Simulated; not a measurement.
System: rock-salt CaTe. Method: PBEsol (PAW).

Run with plane-wave cutoff 520 eV, 10×10×10 k mesh, Fermi–Dirac smearing 0.01 eV, scalar-relativistic PAW data made under PBE.

The volume scan:

| V (Å³/atom) | E − E_lowest (meV/atom) | P (GPa) |
|---|---|---|
| 29.272 | 15.78 | 2.851 |
| 29.895 | 6.78 | 1.802 |
| 30.518 | 1.64 | 0.856 |
| 31.141 | 0.00 | 0.002 |
| 31.763 | 1.52 | -0.769 |
| 32.386 | 5.89 | -1.466 |
| 33.009 | 12.83 | -2.096 |

### Question
Estimate the bulk modulus from the pressures at 30.518 and 31.763 Å³/atom, and compare it with a fit to all energies.

### Answer
B = −V dP/dV. Between V = 30.518 and 31.763 Å³/atom, dP/dV = (-0.769 − (0.856))/(31.763 − 30.518) = -1.31 GPa per Å³/atom; at the midpoint 31.141 Å³/atom this gives B ≈ 40.6 GPa. The third-order Birch–Murnaghan fit gives V0 = 31.142 Å³/atom, B0 = 40.6 GPa, B′ = 4.1, which lies within 1 % of that estimate.

Measured, for comparison: bulk modulus 41.8 GPa (temperature not stated, not corrected to a static lattice; as tabulated in Roshan et al. (2021), arXiv:2110.13857); equilibrium volume per atom 31.98 Å³/atom (room temperature, not corrected to a static lattice; as tabulated in Lucero et al. (2012), arXiv:1111.4515). Computed less measured: bulk modulus -2.9 % (against room or unstated temperature, where such soft solids are markedly softer), equilibrium volume per atom -2.6 %.

Spin–orbit coupling is not included.

The computed numbers hold no vibrational or temperature effects.

It cost very roughly 40 core-seconds of CPU time.
